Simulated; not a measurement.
With DFT-PBE with PAW potentials, TaRh3 in the Cu3Au type structure (Pm-3m) relaxes to a = 3.892 Å. Rh has 12 nearest neighbours from 2.75 Å (cuboctahedral). Its formation energy from the elements is -0.61 eV/atom, with no fitted shifts.

Electronic character: metallic (no gap).

Measured, for comparison: ΔH_f (eV/atom) -0.15 [room temperature; 298 K; as given in Amanda Wang, Ryan Kingsbury, Matthew McDermott et al., Scientific Reports (2021), doi:10.1038/s41598-021-94550-5] against -0.61. The calculation is for a static lattice.

The first step of the workflow began from a Materials Project structure, measured or hypothetical; the Crystallography Open Database files this formula in space group No. 221, but the cells were not matched. Its standing as an ambient phase is unchecked. The PBE relaxation kept the symmetry of its start; whether a distortion lowers the energy is not shown. The run is not spin-polarised. The references are the lowest solids computed at this level, not always the standard phases. Spin–orbit coupling is left out wherever it is not named.

Potentials: the later of the program's two PAW sets.
